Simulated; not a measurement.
According to the unnamed program at the PBE level (PAW), Si₂Mo in the MoSi2 or CaC2 type structure (I4/mmm) relaxes to a = 3.217 Å, c = 7.873 Å. Its formation energy from the elements is -0.49 eV/atom, with no fitted shifts.

Electronic character: metallic (no gap). Gap from PBE with spin–orbit coupling: none (metallic).

An equation-of-state fit gives a bulk modulus of 204 GPa.

Measured, for comparison: a (Å) 3.205 [temperature not stated; as given in Orest Pavlosiuk, Przemysław Wojciech Swatek, Jian-Ping Wang et al., Physical review. B. (2022), arXiv:2202.05362] against 3.217; c (Å) 7.845 [temperature not stated; as given in Orest Pavlosiuk, Przemysław Wojciech Swatek, Jian-Ping Wang et al., Physical review. B. (2022), arXiv:2202.05362] against 7.873; ΔH_f (eV/atom) -0.50 [room temperature; 298 K; as given in Amanda Wang, Ryan Kingsbury, Matthew McDermott et al., Scientific Reports (2021), doi:10.1038/s41598-021-94550-5] against -0.49. The calculation is for a static lattice.

Symmetry was held in the PBE relaxation. No spin polarisation was allowed. The references are the lowest solids computed at this level, not always the standard phases. Scalar-relativistic: spin–orbit coupling is off unless named, which matters more the heavier the elements.

Potentials: the earlier of the program's two PAW sets.
